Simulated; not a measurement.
### Question
AlNi (CsCl type, Pm-3m) is relaxed with r²SCAN in a plane-wave PAW code. What lattice parameters of the conventional cell result?

### Answer
a = 2.863 Å.

Measured, for comparison: a (Å) 2.882 [static lattice; 0 K; as given in H. Levämäki, M. P. J. Punkkinen, K. Kokko et al., Physical Review B (2014), arXiv:1402.3671] against 2.863. The calculation is for a static lattice.

The cell was relaxed with r²SCAN under the symmetry of its start; of distortions, only those at the zone centre were tested. The workflow began spin-polarised and lost its moments.

Potentials: the later of the program's two PAW sets.
